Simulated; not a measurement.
# SiHO (doublet): PBE, r2SCAN, PBE0, B3LYP, wB97M-V, B2PLYP, RPA-PBE over vertical spin and charge gaps, 6-31G, part 2 of 3

Gaussian basis; 6-31G, all electrons in the functionals, frozen cores in the correlation of double hybrids and RPA.

### 13 PBE0, charge 1, triplet

Contents of in.yaml:

```yaml
crystal:
  periodic: [false, false, false]
  atoms:
    - {symbol: Si, position_ang: [0.000000, 0.030957, 0.632254]}
    - {symbol: O, position_ang: [0.000000, -0.098798, -1.012863]}
    - {symbol: H, position_ang: [0.000000, 0.705682, -1.539731]}
basis:
  gaussian: {orbitals: 6-31G}
total_charge: 1
magnetization: {spin_polarized: true, initial_magnetization: 2}
hamiltonian: {xc: {name: PBE0}}
output: {forces: true, orbitals: {seedname: orbitals}}
```

The run is started by

```console
dft run in.yaml --threads 1 --pin off --events-out ev --progress --plain --max-ram 2560MiB --backend cpu
```

The log of the run:

```text
Functional definition: PBE0
  name "PBE0"
  cite "Adamo & Barone, J. Chem. Phys. 110, 6158 (1999) doi:10.1063/1.478522"
  cite "Perdew, Burke & Ernzerhof, Phys. Rev. Lett. 77, 3865 (1996) doi:10.1103/PhysRevLett.77.3865"
  parent pbe
  parameter a = 0.25
  parameter kappa = 0.804
  parameter beta = 0.06672455060314922
  exchange = (1 - a)*pbe_x(kappa = kappa, mu = beta*pi^2/3) + a*exact_x
  correlation = pbe_c(beta = beta)
247 factors; integrals over basis functions are off by at most 2.7e-4 eV
mean field evaluation 1: about -9903.8311 eV, gradient 6.6e1 eV
mean field evaluation 2: about -9800.2411 eV, gradient 1.3e2 eV
mean field evaluation 4: about -9921.1763 eV, gradient 4.9e0 eV
mean field evaluation 8: about -9921.3457 eV, gradient 7.5e-2 eV
mean field evaluation 16: about -9921.3458 eV, gradient 5.1e-6 eV
mean field -9921.34581982 eV, -364.6027339487 hartree, gradient 5.1e-6 eV, S^2 2.006271; 1 other end points of the search recorded, 0 dependent functions left out
the calculation of the forces begins
reference -9921.34584175 eV, -364.6027347545 hartree; 12, 10 occupied and 12, 14 virtual orbitals, 247 factors
Total energy: -9921.34584175 eV, -364.6027347545 hartree
Atom 0 at     0.000000     0.030957     0.632254 Å, force     0.000000    -0.083024     2.446715 eV/Å
Atom 1 at     0.000000    -0.098798    -1.012863 Å, force     0.000000    -0.792617    -1.308830 eV/Å
Atom 2 at     0.000000     0.705682    -1.539731 Å, force    -0.000000     0.875641    -1.137885 eV/Å
Dipole moment:    -0.000000     0.345148     0.407744 e Å
```

Run time: 0.62 s. Hardware: 1 thread of AMD EPYC 7R13, shared host.

From the report: ⟨S²⟩ of the determinant 2.006 (pure triplet: 2.00).

From charge 0, doublet: +10.979 eV.

Orbitals, density, ELF and potential are computed afterwards from the orbital file.

Frontier orbitals at PBE0/6-31G (alpha spin), with the share of their density that lies nearest to each atom:

```
orbital  energy (eV)            lies on
   HOMO       -12.79  Si1 87 %; O2 10 %
   LUMO       -10.08  Si1 85 %; O2 14 %
```

ELF in a plane through or near 3 of the atoms.

Ten even steps from ' ' (0.00) to '@' (1.00):
```
                                                        
                                                        
                                      ....              
                                    ..==++==::          
                    ::----::..      --**%%%%**--..      
                  ::++####**++::  ::**@@@@@@@@##==..    
                ..--**%%%%%%##==::==%%@@@@@@@@%%**::    
                ..--**%%####%%**--==++##@@@@@@%%**::    
                ::==####..--**##--  ..::++%%@@%%**::    
              ::**%%%%##--==##**::==##++..++%%##++..    
              **@@@@@@@@######++..**--%%..--##**--..    
            ..**@@@@@@%%**======..==**++..==**++::      
              ==@@@@@@##::::::++**--::..==##**==..      
              ..==**++::  ..::**@@%%##%%@@%%**--..      
                            ::##@@@@@@@@@@%%**--        
                          ..--##@@@@@@@@@@##==..        
                          ..--**%%@@@@%%%%++::          
                            ..--**####**==::            
                                ..::......              
                                                        
```
The map spans 7.8 Å across and 6.0 Å up, centred on the molecule. Atoms in the plane (x, y in Å): Si1 (1.3, -0.1), O2 (-0.3, 0.4), H3 (-1.0, -0.3).

On the surface of density 0.002 e/bohr³ the electrostatic potential runs from 3.75 V near O2 to 8.99 V near Si1.

The spin density lies nearest to Si1 80 %; O2 18 %.

### 14 B3LYP, charge 0, doublet

Contents of in.yaml:

```yaml
crystal:
  periodic: [false, false, false]
  atoms:
    - {symbol: Si, position_ang: [0.000000, 0.030957, 0.632254]}
    - {symbol: O, position_ang: [0.000000, -0.098798, -1.012863]}
    - {symbol: H, position_ang: [0.000000, 0.705682, -1.539731]}
basis:
  gaussian: {orbitals: 6-31G}
magnetization: {spin_polarized: true, initial_magnetization: 1}
hamiltonian: {xc: {name: B3LYP}}
```

Same command.

The log of the run (excerpt; [...] marks lines left out):

```text
Functional definition: B3LYP
  name "B3LYP"
  cite "Stephens, Devlin, Chabalowski & Frisch, J. Phys. Chem. 98, 11623 (1994) doi:10.1021/j100096a001"
  cite "Becke, Phys. Rev. A 38, 3098 (1988) doi:10.1103/PhysRevA.38.3098"
  cite "Lee, Yang & Parr, Phys. Rev. B 37, 785 (1988) doi:10.1103/PhysRevB.37.785"
  cite "Vosko, Wilk & Nusair, Can. J. Phys. 58, 1200 (1980) doi:10.1139/p80-159"
[...]
247 factors; integrals over basis functions are off by at most 2.7e-4 eV
[...]
mean field -9938.42725923 eV, -365.2304652689 hartree, gradient 1.6e-5 eV, S^2 0.751133; 1 other end points of the search recorded, 0 dependent functions left out
reference -9938.42742786 eV, -365.2304714658 hartree; 12, 11 occupied and 12, 13 virtual orbitals, 247 factors
Total energy: -9938.42742786 eV, -365.2304714658 hartree
```

Run time: 0.67 s. Hardware: 1 thread of AMD EPYC 7R13, shared host.

From the report: ⟨S²⟩ of the determinant 0.751 (pure doublet: 0.75).

### 15 B3LYP, charge 0, quartet

in.yaml, as its differences from that of step 14:

```diff
@@ -8,3 +8,3 @@
   gaussian: {orbitals: 6-31G}
-magnetization: {spin_polarized: true, initial_magnetization: 1}
+magnetization: {spin_polarized: true, initial_magnetization: 3}
 hamiltonian: {xc: {name: B3LYP}}
```

Same command.

The log of the run (excerpt; [...] marks lines left out):

```text
Functional definition: B3LYP
  name "B3LYP"
  cite "Stephens, Devlin, Chabalowski & Frisch, J. Phys. Chem. 98, 11623 (1994) doi:10.1021/j100096a001"
  cite "Becke, Phys. Rev. A 38, 3098 (1988) doi:10.1103/PhysRevA.38.3098"
  cite "Lee, Yang & Parr, Phys. Rev. B 37, 785 (1988) doi:10.1103/PhysRevB.37.785"
  cite "Vosko, Wilk & Nusair, Can. J. Phys. 58, 1200 (1980) doi:10.1139/p80-159"
[...]
247 factors; integrals over basis functions are off by at most 2.7e-4 eV
[...]
mean field -9934.68038751 eV, -365.0927702729 hartree, gradient 6.6e-5 eV, S^2 3.752247; 0 other end points of the search recorded, 0 dependent functions left out
reference -9934.68056176 eV, -365.0927766765 hartree; 13, 10 occupied and 11, 14 virtual orbitals, 247 factors
Total energy: -9934.68056176 eV, -365.0927766765 hartree
```

Run time: 0.7 s. Hardware: 1 thread of AMD EPYC 7R13, shared host.

From the report: ⟨S²⟩ of the determinant 3.752 (pure quartet: 3.75).

From charge 0, doublet: +3.747 eV.

### 16 B3LYP, charge 1, singlet

in.yaml, as its differences from that of step 15:

```diff
@@ -8,3 +8,3 @@
   gaussian: {orbitals: 6-31G}
-magnetization: {spin_polarized: true, initial_magnetization: 3}
+total_charge: 1
 hamiltonian: {xc: {name: B3LYP}}
```

Same command.

The log of the run (excerpt; [...] marks lines left out):

```text
Functional definition: B3LYP
  name "B3LYP"
  cite "Stephens, Devlin, Chabalowski & Frisch, J. Phys. Chem. 98, 11623 (1994) doi:10.1021/j100096a001"
  cite "Becke, Phys. Rev. A 38, 3098 (1988) doi:10.1103/PhysRevA.38.3098"
  cite "Lee, Yang & Parr, Phys. Rev. B 37, 785 (1988) doi:10.1103/PhysRevB.37.785"
  cite "Vosko, Wilk & Nusair, Can. J. Phys. 58, 1200 (1980) doi:10.1139/p80-159"
[...]
247 factors; integrals over basis functions are off by at most 2.7e-4 eV
[...]
mean field -9931.22886233 eV, -364.9659290620 hartree, gradient 8.5e-5 eV, S^2 0.000000; 0 other end points of the search recorded, 0 dependent functions left out
reference -9931.22902569 eV, -364.9659350652 hartree; 11, 11 occupied and 13, 13 virtual orbitals, 247 factors
Total energy: -9931.22902569 eV, -364.9659350652 hartree
```

Wall time 0.34 s (1 thread of AMD EPYC 7R13, shared host).

From charge 0, doublet: +7.198 eV.

### 17 B3LYP, charge 1, triplet

in.yaml, as its differences from that of step 16:

```diff
@@ -9,2 +9,3 @@
 total_charge: 1
+magnetization: {spin_polarized: true, initial_magnetization: 2}
 hamiltonian: {xc: {name: B3LYP}}
```

Launched as before.

The log of the run (excerpt; [...] marks lines left out):

```text
Functional definition: B3LYP
  name "B3LYP"
  cite "Stephens, Devlin, Chabalowski & Frisch, J. Phys. Chem. 98, 11623 (1994) doi:10.1021/j100096a001"
  cite "Becke, Phys. Rev. A 38, 3098 (1988) doi:10.1103/PhysRevA.38.3098"
  cite "Lee, Yang & Parr, Phys. Rev. B 37, 785 (1988) doi:10.1103/PhysRevB.37.785"
  cite "Vosko, Wilk & Nusair, Can. J. Phys. 58, 1200 (1980) doi:10.1139/p80-159"
[...]
247 factors; integrals over basis functions are off by at most 2.7e-4 eV
[...]
mean field -9927.33781276 eV, -364.8229356276 hartree, gradient 3.2e-6 eV, S^2 2.004178; 1 other end points of the search recorded, 0 dependent functions left out
reference -9927.33797804 eV, -364.8229417014 hartree; 12, 10 occupied and 12, 14 virtual orbitals, 247 factors
Total energy: -9927.33797804 eV, -364.8229417014 hartree
```

Run time: 0.82 s. Hardware: 1 thread of AMD EPYC 7R13, shared host.

From the report: ⟨S²⟩ of the determinant 2.004 (pure triplet: 2.00).

From charge 0, doublet: +11.089 eV.

### 18 wB97M-V, charge 0, doublet

in.yaml, as its differences from that of step 17:

```diff
@@ -8,4 +8,4 @@
   gaussian: {orbitals: 6-31G}
-total_charge: 1
-magnetization: {spin_polarized: true, initial_magnetization: 2}
-hamiltonian: {xc: {name: B3LYP}}
+magnetization: {spin_polarized: true, initial_magnetization: 1}
+hamiltonian: {xc: {name: wB97M-V}}
+output: {orbitals: {seedname: orbitals}}
```

Launched as before.

The log of the run (excerpt; [...] marks lines left out):

```text
Functional definition: wB97M-V
  name "wB97M-V"
  cite "Mardirossian & Head-Gordon, J. Chem. Phys. 144, 214110 (2016) doi:10.1063/1.4952647"
  cite "Becke, J. Chem. Phys. 107, 8554 (1997) doi:10.1063/1.475007"
  cite "Vydrov & Van Voorhis, J. Chem. Phys. 133, 244103 (2010) doi:10.1063/1.3521275"
  # Of w^i u^j: cxij and so on, Table III.
[...]
  gx(w, u) = 1 - cx + cx01*u + cx10*w
[...]
247 factors; integrals over basis functions are off by at most 2.7e-4 eV
116 factors; integrals over basis functions are off by at most 4.0e-6 eV
[...]
mean field -9936.79699394 eV, -365.1705541245 hartree, gradient 2.3e-5 eV, S^2 0.750709; 1 other end points of the search recorded, 0 dependent functions left out
reference -9936.79702182 eV, -365.1705551488 hartree; 12, 11 occupied and 12, 13 virtual orbitals, 247 factors
Total energy: -9936.79702182 eV, -365.1705551488 hartree
```

It took 3.2 s on 1 thread of AMD EPYC 7R13, shared host.

From the report: ⟨S²⟩ of the determinant 0.751 (pure doublet: 0.75).

### 19 wB97M-V, charge 0, quartet

in.yaml, as its differences from that of step 18:

```diff
@@ -8,3 +8,3 @@
   gaussian: {orbitals: 6-31G}
-magnetization: {spin_polarized: true, initial_magnetization: 1}
+magnetization: {spin_polarized: true, initial_magnetization: 3}
 hamiltonian: {xc: {name: wB97M-V}}
```

Launched as before.

The log of the run (excerpt; [...] marks lines left out):

```text
Functional definition: wB97M-V
  name "wB97M-V"
  cite "Mardirossian & Head-Gordon, J. Chem. Phys. 144, 214110 (2016) doi:10.1063/1.4952647"
  cite "Becke, J. Chem. Phys. 107, 8554 (1997) doi:10.1063/1.475007"
  cite "Vydrov & Van Voorhis, J. Chem. Phys. 133, 244103 (2010) doi:10.1063/1.3521275"
  # Of w^i u^j: cxij and so on, Table III.
[...]
  gx(w, u) = 1 - cx + cx01*u + cx10*w
[...]
247 factors; integrals over basis functions are off by at most 2.7e-4 eV
116 factors; integrals over basis functions are off by at most 4.0e-6 eV
[...]
mean field -9932.88465835 eV, -365.0267784435 hartree, gradient 2.5e-5 eV, S^2 3.752230; 0 other end points of the search recorded, 0 dependent functions left out
reference -9932.88468517 eV, -365.0267794289 hartree; 13, 10 occupied and 11, 14 virtual orbitals, 247 factors
Total energy: -9932.88468517 eV, -365.0267794289 hartree
```

Run time: 2.8 s. Hardware: 1 thread of AMD EPYC 7R13, shared host.

From the report: ⟨S²⟩ of the determinant 3.752 (pure quartet: 3.75).

From charge 0, doublet: +3.912 eV.

### 20 wB97M-V, charge 1, singlet

in.yaml, as its differences from that of step 19:

```diff
@@ -8,3 +8,3 @@
   gaussian: {orbitals: 6-31G}
-magnetization: {spin_polarized: true, initial_magnetization: 3}
+total_charge: 1
 hamiltonian: {xc: {name: wB97M-V}}
```

The command is unchanged.

The log of the run (excerpt; [...] marks lines left out):

```text
Functional definition: wB97M-V
  name "wB97M-V"
  cite "Mardirossian & Head-Gordon, J. Chem. Phys. 144, 214110 (2016) doi:10.1063/1.4952647"
  cite "Becke, J. Chem. Phys. 107, 8554 (1997) doi:10.1063/1.475007"
  cite "Vydrov & Van Voorhis, J. Chem. Phys. 133, 244103 (2010) doi:10.1063/1.3521275"
  # Of w^i u^j: cxij and so on, Table III.
[...]
  gx(w, u) = 1 - cx + cx01*u + cx10*w
[...]
247 factors; integrals over basis functions are off by at most 2.7e-4 eV
116 factors; integrals over basis functions are off by at most 4.0e-6 eV
[...]
mean field -9929.83302713 eV, -364.9146330645 hartree, gradient 8.7e-6 eV, S^2 0.000000; 0 other end points of the search recorded, 0 dependent functions left out
reference -9929.83305766 eV, -364.9146341865 hartree; 11, 11 occupied and 13, 13 virtual orbitals, 247 factors
Total energy: -9929.83305766 eV, -364.9146341865 hartree
```

Wall time 1.1 s (1 thread of AMD EPYC 7R13, shared host).

From charge 0, doublet: +6.964 eV.

### 21 wB97M-V, charge 1, triplet

in.yaml, as its differences from that of step 20:

```diff
@@ -9,3 +9,4 @@
 total_charge: 1
+magnetization: {spin_polarized: true, initial_magnetization: 2}
 hamiltonian: {xc: {name: wB97M-V}}
-output: {orbitals: {seedname: orbitals}}
+output: {forces: true, orbitals: {seedname: orbitals}}
```

Same command.

The log of the run:

```text
Functional definition: wB97M-V
  name "wB97M-V"
  cite "Mardirossian & Head-Gordon, J. Chem. Phys. 144, 214110 (2016) doi:10.1063/1.4952647"
  cite "Becke, J. Chem. Phys. 107, 8554 (1997) doi:10.1063/1.475007"
  cite "Vydrov & Van Voorhis, J. Chem. Phys. 133, 244103 (2010) doi:10.1063/1.3521275"
  # Of w^i u^j: cxij and so on, Table III.
  parameter omega = 0.3/bohr
  parameter cx = 0.15
  parameter cx01 = 1.007
  parameter cx10 = 0.259
  parameter css00 = 0.443
  parameter css04 = -1.437
  parameter css10 = -4.535
  parameter css20 = -3.390
  parameter css43 = 4.278
  parameter cos00 = 1.000
  parameter cos10 = 1.358
  parameter cos20 = 2.924
  parameter cos21 = -8.812
  parameter cos60 = -1.390
  parameter cos61 = 9.142
  parameter b = 6.0
  parameter c = 0.01
  gx(w, u) = 1 - cx + cx01*u + cx10*w
  gss(w, u) = css00 + css04*u^4 + css10*w + css20*w^2 + css43*w^4*u^3
  gos(w, u) = cos00 + cos10*w + (cos20 + cos21*u)*w^2 + (cos60 + cos61*u)*w^6
  exchange = spin_sum(e_x_unif_sr(omega)*gx(b97_w, b97_u_x)) + cx*exact_x_sr(omega) + exact_x_lr(omega)
  correlation = spin_sum(e_c_pw_mod_same_spin*gss(b97_w, b97_u_same))
      + integral(e_c_pw_mod_opposite_spin*gos(b97_w_opposite, b97_u_opposite)) + vv10(b, c)
247 factors; integrals over basis functions are off by at most 2.7e-4 eV
116 factors; integrals over basis functions are off by at most 4.0e-6 eV
mean field evaluation 1: about -9911.2926 eV, gradient 6.0e1 eV
mean field evaluation 2: about -9865.0986 eV, gradient 1.1e2 eV
mean field evaluation 4: about -9925.5822 eV, gradient 1.2e0 eV
mean field evaluation 8: about -9925.6481 eV, gradient 1.7e-1 eV
mean field evaluation 16: about -9925.6497 eV, gradient 1.7e-3 eV
mean field -9925.64974553 eV, -364.7609003011 hartree, gradient 2.3e-5 eV, S^2 2.005320; 1 other end points of the search recorded, 0 dependent functions left out
the calculation of the forces begins
reference -9925.64977528 eV, -364.7609013945 hartree; 12, 10 occupied and 12, 14 virtual orbitals, 247 factors
Total energy: -9925.64977528 eV, -364.7609013945 hartree
Atom 0 at     0.000000     0.030957     0.632254 Å, force     0.000000    -0.064458     2.631076 eV/Å
Atom 1 at     0.000000    -0.098798    -1.012863 Å, force     0.000000    -0.896175    -1.445758 eV/Å
Atom 2 at     0.000000     0.705682    -1.539731 Å, force    -0.000000     0.960634    -1.185317 eV/Å
Dipole moment:    -0.000000     0.339276     0.400210 e Å
```

Wall time 4 s (1 thread of AMD EPYC 7R13, shared host).

From the report: ⟨S²⟩ of the determinant 2.005 (pure triplet: 2.00).

From charge 0, doublet: +11.147 eV.

### 22 B2PLYP, charge 0, doublet

Contents of in.yaml:

```yaml
crystal:
  periodic: [false, false, false]
  atoms:
    - {symbol: Si, position_ang: [0.000000, 0.030957, 0.632254]}
    - {symbol: O, position_ang: [0.000000, -0.098798, -1.012863]}
    - {symbol: H, position_ang: [0.000000, 0.705682, -1.539731]}
basis:
  gaussian: {orbitals: 6-31G}
magnetization: {spin_polarized: true, initial_magnetization: 1}
hamiltonian: {xc: {name: B2PLYP}}
correlation: {electrons: outside_noble_gas}
```

Same command.

The log of the run (excerpt; [...] marks lines left out):

```text
Functional definition: B2PLYP
  name "B2PLYP"
  cite "Grimme, J. Chem. Phys. 124, 034108 (2006) doi:10.1063/1.2148954"
  cite "Becke, Phys. Rev. A 38, 3098 (1988) doi:10.1103/PhysRevA.38.3098"
  cite "Lee, Yang & Parr, Phys. Rev. B 37, 785 (1988) doi:10.1103/PhysRevB.37.785"
[...]
247 factors; integrals over basis functions are off by at most 2.7e-4 eV
[...]
mean field -9930.42496791 eV, -364.9363864867 hartree, gradient 1.3e-6 eV, S^2 0.752229; 2 other end points of the search recorded, 0 dependent functions left out
6 core orbitals not correlated: weight in the atoms' cores, before any rotation towards them, 1.000 or more for the frozen orbitals, at most 0.000 for the correlated occupied ones
reference -9930.42507416 eV, -364.9363903916 hartree; 6, 5 occupied and 12, 13 virtual orbitals, 247 factors
second order -5.52664395 eV of doubles, -0.00000000 eV of singles
Total energy: -9931.91726803 eV, -364.9912275048 hartree
```

It took 0.83 s on 1 thread of AMD EPYC 7R13, shared host.

From the report: ⟨S²⟩ of the determinant 0.752 (pure doublet: 0.75).

### 23 B2PLYP, charge 0, quartet

in.yaml, as its differences from that of step 22:

```diff
@@ -8,3 +8,3 @@
   gaussian: {orbitals: 6-31G}
-magnetization: {spin_polarized: true, initial_magnetization: 1}
+magnetization: {spin_polarized: true, initial_magnetization: 3}
 hamiltonian: {xc: {name: B2PLYP}}
```

The command is unchanged.

The log of the run (excerpt; [...] marks lines left out):

```text
Functional definition: B2PLYP
  name "B2PLYP"
  cite "Grimme, J. Chem. Phys. 124, 034108 (2006) doi:10.1063/1.2148954"
  cite "Becke, Phys. Rev. A 38, 3098 (1988) doi:10.1103/PhysRevA.38.3098"
  cite "Lee, Yang & Parr, Phys. Rev. B 37, 785 (1988) doi:10.1103/PhysRevB.37.785"
[...]
247 factors; integrals over basis functions are off by at most 2.7e-4 eV
[...]
mean field -9926.98516557 eV, -364.8099760826 hartree, gradient 1.5e-6 eV, S^2 3.753766; 0 other end points of the search recorded, 0 dependent functions left out
6 core orbitals not correlated: weight in the atoms' cores, before any rotation towards them, 1.000 or more for the frozen orbitals, at most 0.000 for the correlated occupied ones
reference -9926.98527532 eV, -364.8099801156 hartree; 7, 4 occupied and 11, 14 virtual orbitals, 247 factors
second order -4.87727994 eV of doubles, -0.00000000 eV of singles
Total energy: -9928.30214090 eV, -364.8583740332 hartree
```

It took 0.64 s on 1 thread of AMD EPYC 7R13, shared host.

From the report: ⟨S²⟩ of the determinant 3.754 (pure quartet: 3.75).

From charge 0, doublet: +3.615 eV.

### 24 B2PLYP, charge 1, singlet

in.yaml, as its differences from that of step 23:

```diff
@@ -8,3 +8,3 @@
   gaussian: {orbitals: 6-31G}
-magnetization: {spin_polarized: true, initial_magnetization: 3}
+total_charge: 1
 hamiltonian: {xc: {name: B2PLYP}}
```

Launched as before.

The log of the run (excerpt; [...] marks lines left out):

```text
Functional definition: B2PLYP
  name "B2PLYP"
  cite "Grimme, J. Chem. Phys. 124, 034108 (2006) doi:10.1063/1.2148954"
  cite "Becke, Phys. Rev. A 38, 3098 (1988) doi:10.1103/PhysRevA.38.3098"
  cite "Lee, Yang & Parr, Phys. Rev. B 37, 785 (1988) doi:10.1103/PhysRevB.37.785"
[...]
247 factors; integrals over basis functions are off by at most 2.7e-4 eV
[...]
mean field -9923.35504066 eV, -364.6765714527 hartree, gradient 6.0e-6 eV, S^2 0.000000; 0 other end points of the search recorded, 0 dependent functions left out
6 core orbitals not correlated: weight in the atoms' cores, before any rotation towards them, 1.000 or more for the frozen orbitals, at most 0.000 for the correlated occupied ones
reference -9923.35514381 eV, -364.6765752434 hartree; 5, 5 occupied and 13, 13 virtual orbitals, 247 factors
second order -6.11575068 eV of doubles, -0.00000000 eV of singles
Total energy: -9925.00639649 eV, -364.7372576602 hartree
```

Run time: 0.55 s. Hardware: 1 thread of AMD EPYC 7R13, shared host.

From charge 0, doublet: +6.911 eV.

### 25 B2PLYP, charge 1, triplet

in.yaml, as its differences from that of step 24:

```diff
@@ -9,2 +9,3 @@
 total_charge: 1
+magnetization: {spin_polarized: true, initial_magnetization: 2}
 hamiltonian: {xc: {name: B2PLYP}}
```

Same command.

The log of the run (excerpt; [...] marks lines left out):

```text
Functional definition: B2PLYP
  name "B2PLYP"
  cite "Grimme, J. Chem. Phys. 124, 034108 (2006) doi:10.1063/1.2148954"
  cite "Becke, Phys. Rev. A 38, 3098 (1988) doi:10.1103/PhysRevA.38.3098"
  cite "Lee, Yang & Parr, Phys. Rev. B 37, 785 (1988) doi:10.1103/PhysRevB.37.785"
[...]
247 factors; integrals over basis functions are off by at most 2.7e-4 eV
[...]
mean field -9919.66710881 eV, -364.5410424571 hartree, gradient 8.5e-6 eV, S^2 2.009280; 3 other end points of the search recorded, 0 dependent functions left out
6 core orbitals not correlated: weight in the atoms' cores, before any rotation towards them, 1.000 or more for the frozen orbitals, at most 0.000 for the correlated occupied ones
reference -9919.66721353 eV, -364.5410463054 hartree; 6, 4 occupied and 12, 14 virtual orbitals, 247 factors
second order -5.36592435 eV of doubles, -0.00000000 eV of singles
Total energy: -9921.11601311 eV, -364.5942887077 hartree
```

It took 0.79 s on 1 thread of AMD EPYC 7R13, shared host.

From the report: ⟨S²⟩ of the determinant 2.009 (pure triplet: 2.00).

From charge 0, doublet: +10.801 eV.

[end of part 2 of 3]
